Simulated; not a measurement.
# AlBH (quartet): one geometry, many settings at distance B1–Al2 = 4.291 Å, part 2 of 2

Gaussian basis; the settings change from run to run. The steps go on from the part before.

### Step 7. CCSD on ROHF/6-31G

The input, in.yaml:

```yaml
crystal:
  periodic: [false, false, false]
  atoms:
    - {symbol: B, position_ang: [0.000000, 0.000000, 3.386333]}
    - {symbol: Al, position_ang: [0.000000, 0.000000, -0.904667]}
    - {symbol: H, position_ang: [0.000000, 0.000000, -2.481667]}
basis:
  gaussian: {orbitals: 6-31G}
magnetization: {spin_polarized: false, initial_magnetization: 3}
correlation: {method: ccsd, electrons: valence}
```

Launch:

```
$ dft run in.yaml --threads 1 --pin off --events-out ev --progress --plain --max-ram 2393MiB
```

Output, shortened:

```text
Functional definition: HF
  name "HF"
  cite "Fock, Z. Phys. 61, 126 (1930) doi:10.1007/BF01340294"
  parent pbe
[...]
296 factors; integrals over basis functions are off by at most 1.5e-4 eV
[...]
mean field -7262.82153347 eV, -266.9037684377 hartree, gradient 3.7e-6 eV, S^2 3.750000; 19 other end points of the search recorded, 0 dependent functions left out
[...]
determinant -7262.82153347 eV, -266.9037684377 hartree, with singles and doubles -7264.74437894 eV, -266.9744317053 hartree
determinant -7262.80926791 eV, -266.9033176869 hartree, with singles and doubles -7264.72877734 eV, -266.9738583571 hartree
determinant -7262.80081387 eV, -266.9030070067 hartree, with singles and doubles -7264.71995624 eV, -266.9735341877 hartree
determinant -7261.87933032 eV, -266.8691431106 hartree, with singles and doubles -7263.27267040 eV, -266.9203474141 hartree
determinant -7261.75685081 eV, -266.8646420718 hartree, with singles and doubles -7263.16050411 eV, -266.9162253791 hartree
determinant -7259.80405018 eV, -266.7928779721 hartree, with singles and doubles -7263.23250515 eV, -266.9188713684 hartree
determinant -7262.82153347 eV, -266.9037684377 hartree, with singles and doubles -7264.74511217 eV, -266.9744586510 hartree
determinant -7262.80926791 eV, -266.9033176869 hartree, with singles and doubles -7264.73038258 eV, -266.9739173487 hartree
determinant -7262.80081387 eV, -266.9030070067 hartree, with singles and doubles -7264.72174699 eV, -266.9735999965 hartree
6 core orbitals not correlated: weight in the atoms' cores, before any rotation towards them, 1.000 or more for the frozen orbitals, at most 0.000 for the correlated occupied ones
reference -7262.82153347 eV, -266.9037684377 hartree; 5, 2 occupied and 13, 16 virtual orbitals, 296 factors
second order -1.10956576 eV of doubles, -0.00939165 eV of singles
cycle   1  -1.92357860 eV  change    9.6e-8 eV  update   4.5e-6
Total energy: -7264.74511207 eV, -266.9744586475 hartree
```

It took 2.8 s on 1 thread of Arm Neoverse N1, shared host.

From the report: correlation -1.9236 eV; T1 0.020; largest double amplitude 0.13.

### Step 8. CASSCF(3,10)/6-31G

in.yaml: that of step 7 with these lines changed.

```diff
@@ -7,4 +7,4 @@
 basis:
-  gaussian: {orbitals: 6-31G}
+  gaussian: {orbitals: 6-31G, point_charges: [{charge: 1.00, position_ang: [4.995, -0.518, 0.635]}]}
 magnetization: {spin_polarized: false, initial_magnetization: 3}
-correlation: {method: ccsd, electrons: valence}
+correlation: {active_space: {window: {electrons: 3, orbitals: 10}}}
```

Launched as before.

Output, shortened:

```text
Functional definition: HF
  name "HF"
  cite "Fock, Z. Phys. 61, 126 (1930) doi:10.1007/BF01340294"
  parent pbe
[...]
296 factors; integrals over basis functions are off by at most 1.5e-4 eV
[...]
mean field -7262.95911487 eV, -266.9088244611 hartree, gradient 1.5e-6 eV, S^2 3.750000; 14 other end points of the search recorded, 0 dependent functions left out
reference -7262.95911487 eV, -266.9088244611 hartree; 11, 8 occupied and 13, 16 virtual orbitals, 296 factors
state -7262.98581790 eV, -266.9098057792 hartree
Total energy: -7262.98581790 eV, -266.9098057792 hartree
```

It took 17 s on 1 thread of Arm Neoverse N1, shared host.

From the report: 120 determinants; active occupations 1.00, 1.00, 1.00, 0.00, 0.00, 0.00, 0.00, 0.00, 0.00, 0.00.

### Step 9. CCSDT(Q)/B on UHF/6-31G

The input, in.yaml:

```yaml
crystal:
  periodic: [false, false, false]
  atoms:
    - {symbol: B, position_ang: [0.000000, 0.000000, 3.386333]}
    - {symbol: Al, position_ang: [0.000000, 0.000000, -0.904667]}
    - {symbol: H, position_ang: [0.000000, 0.000000, -2.481667]}
basis:
  gaussian: {orbitals: 6-31G}
magnetization: {spin_polarized: true, initial_magnetization: 3}
correlation: {method: ccsdt_q_b, electrons: outside_noble_gas}
scf: {lower_state_search: light}
output: {forces: true}
```

Same command.

Output, shortened:

```text
Functional definition: HF
  name "HF"
  cite "Fock, Z. Phys. 61, 126 (1930) doi:10.1007/BF01340294"
  parent pbe
[...]
491 factors; integrals over basis functions are off by at most 1.2e-7 eV
[...]
mean field -7262.84226594 eV, -266.9045303422 hartree, gradient 1.8e-6 eV, S^2 3.754671; 32 other end points of the search recorded, 0 dependent functions left out
determinant -7262.84226594 eV, -266.9045303422 hartree, with singles and doubles -7264.74640921 eV, -266.9745063167 hartree
determinant -7262.83085413 eV, -266.9041109657 hartree, with singles and doubles -7264.73124594 eV, -266.9739490768 hartree
determinant -7262.82168418 eV, -266.9037739764 hartree, with singles and doubles -7264.72237812 eV, -266.9736231901 hartree
determinant -7261.88270770 eV, -266.8692672271 hartree, with singles and doubles -7263.27290070 eV, -266.9203558776 hartree
[...]
6 core orbitals not correlated: weight in the atoms' cores, before any rotation towards them, 1.000 or more for the frozen orbitals, at most 0.000 for the correlated occupied ones
reference -7262.84226594 eV, -266.9045303422 hartree; 5, 2 occupied and 13, 16 virtual orbitals, 491 factors
second order -1.10550303 eV of doubles, -0.00000000 eV of singles
cycle   1  -1.53696774 eV  change   -4.3e-1 eV  update   7.5e-2
[...]
cycle  29  -1.94101451 eV  change   2.1e-10 eV  update   3.7e-9
perturbative correction -0.00366207 eV, -0.0001345786 hartree
[...]
Total energy: -7264.78694252 eV, -266.9759958883 hartree
Atom 0 at     0.000000     0.000000     3.386333 Å, force    -0.000000    -0.000000    -0.073298 eV/Å
Atom 1 at     0.000000     0.000000    -0.904667 Å, force     0.000000    -0.000000     0.904920 eV/Å
Atom 2 at     0.000000     0.000000    -2.481667 Å, force    -0.000000     0.000000    -0.831621 eV/Å
Dipole moment:    -0.000000    -0.000000     0.150740 e Å
```

It took 34 s on 1 thread of Arm Neoverse N1, shared host.

From the report: ⟨S²⟩ of the determinant 3.755 (pure quartet: 3.75); correlation -1.9447 eV; T1 0.022; largest double amplitude 0.46.

### Step 10. BCCD(T) on ROHF/aug-cc-pVDZ

The input, in.yaml:

```yaml
crystal:
  periodic: [false, false, false]
  atoms:
    - {symbol: B, position_ang: [0.000000, 0.000000, 3.386333]}
    - {symbol: Al, position_ang: [0.000000, 0.000000, -0.904667]}
    - {symbol: H, position_ang: [0.000000, 0.000000, -2.481667]}
basis:
  gaussian: {orbitals: aug-cc-pVDZ}
magnetization: {spin_polarized: false, initial_magnetization: 3}
correlation: {method: bccd_t, electrons: outside_noble_gas, diis_vectors: 1}
accuracy: high
output: {forces: true}
```

Same command.

Output, shortened:

```text
Functional definition: HF
  name "HF"
  cite "Fock, Z. Phys. 61, 126 (1930) doi:10.1007/BF01340294"
  parent pbe
[...]
1061 factors; integrals over basis functions are off by at most 3.2e-9 eV
[...]
mean field -7263.73836041 eV, -266.9374612064 hartree, gradient 8.5e-8 eV, S^2 3.750000; 21 other end points of the search recorded, 0 dependent functions left out
[...]
determinant -7263.73836041 eV, -266.9374612064 hartree, with singles and doubles -7266.89977641 eV, -267.0536411013 hartree
determinant -7263.70857151 eV, -266.9363664845 hartree, with singles and doubles -7266.86967496 eV, -267.0525348936 hartree
determinant -7263.70748291 eV, -266.9363264792 hartree, with singles and doubles -7266.86959783 eV, -267.0525320591 hartree
determinant -7261.78869378 eV, -266.8658122793 hartree, with singles and doubles -7266.42966317 eV, -267.0363647586 hartree
[...]
6 core orbitals not correlated: weight in the atoms' cores, before any rotation towards them, 1.000 or more for the frozen orbitals, at most 0.000 for the correlated occupied ones
reference -7263.73836041 eV, -266.9374612064 hartree; 5, 2 occupied and 48, 51 virtual orbitals, 1061 factors
second order -2.04785541 eV of doubles, -0.08146521 eV of singles
cycle   1  -3.16544107 eV  change   -5.7e-3 eV  update   6.3e-3
[...]
cycle  82  -3.16145354 eV  change   1.1e-11 eV  update  8.2e-10
perturbative correction -0.06076272 eV, -0.0022329887 hartree
[...]
Total energy: -7266.96057667 eV, -267.0558754697 hartree
Atom 0 at     0.000000     0.000000     3.386333 Å, force     0.000000     0.000000    -0.053325 eV/Å
Atom 1 at     0.000000     0.000000    -0.904667 Å, force    -0.000000    -0.000000     0.484147 eV/Å
Atom 2 at     0.000000     0.000000    -2.481667 Å, force     0.000000     0.000000    -0.430823 eV/Å
Dipole moment:     0.000000     0.000000     0.090110 e Å
```

It took 90 s on 1 thread of Arm Neoverse N1, shared host; peak memory 0.54 GiB.

From the report: correlation -3.2222 eV; largest double amplitude 0.07.

### Step 11. The runs in one table

Where basis and cores are those of an earlier FCI/6-31G run (-7264.7918 eV), and the state is the same kind, the miss against it is given.

```csv
level,correlated,functions,energy (eV),from FCI (meV),time
"MRCISD+Q(3,4)/6-31G (mean of several states)",outside noble gas,24,-7264.8199,,4 s
BCCD(T) on ROHF/STO-3G,valence,15,-7173.3838,,1.6 s
"MRCISD+Q(5,4)/6-31G (mean of several states)",outside noble gas,24,-7262.7406,,5.5 s
CISD/6-31G (beside a point charge),outside noble gas,24,-7265.4882,,1.3 s
BCCD on ROHF/6-31G*,outside noble gas,36,-7265.7954,,9.5 s
CCSD on ROHF/6-31G,valence,24,-7264.7451,46.7,2.8 s
"CASSCF(3,10)/6-31G (beside a point charge)",,24,-7262.9858,,17 s
CCSDT(Q)/B on UHF/6-31G,outside noble gas,24,-7264.7869,4.9,34 s
BCCD(T) on ROHF/aug-cc-pVDZ,outside noble gas,59,-7266.9606,,90 s
```

### Step 12. Results

The summary covers parts 1 to 2.

| quantity | value |
| --- | --- |
| runs | 9 |
| quickest | CISD/6-31G (beside a point charge), 1.3 s |
| slowest | BCCD(T) on ROHF/aug-cc-pVDZ, 90 s |

**Reading.** Total energies in different bases, with other cores or another treatment of relativity can't be set against each other. BCCD(T) on ROHF/aug-cc-pVDZ took 69 times as long as CISD/6-31G (beside a point charge); the jobs differ in more than the method. Among the correlated runs with a miss given, it spans +5 to +47 meV.
